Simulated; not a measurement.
In PBE (plane waves, PAW), Sb$_{2}$Pt in the cubic phase (Pa-3; Sb on 8c, Pt on 4a) relaxes to a = 6.553 Å. Sb has 4 nearest neighbours from 2.72 Å (tetrahedral); Pt has 6 nearest neighbours from 2.72 Å (octahedral). Its formation energy from the elements is -0.47 eV/atom, with no fitted shifts.

Electronic character: metallic (no gap). Gap from PBE with spin–orbit coupling: none (metallic).

An equation-of-state fit gives a bulk modulus of 1040 kbar.

Measured, for comparison: gap (eV) 0.11 [0 K or low temperature; as given in Y. Saeed, N. Singh, D. Parker et al., Journal of Applied Physics (2013), arXiv:1402.4256] against 0.00 (0.00 with spin–orbit coupling); a (Å) 6.440 [temperature not stated; as given in Y. Saeed, N. Singh, D. Parker et al., Journal of Applied Physics (2013), arXiv:1402.4256] against 6.553. The calculation is for a static lattice.

Symmetry was held in the PBE relaxation. No spin polarisation was allowed. The references are the lowest solids computed at this level, not always the standard phases. Scalar-relativistic: spin–orbit coupling is off unless named, which matters more the heavier the elements.

Potentials: the later of the program's two PAW sets.
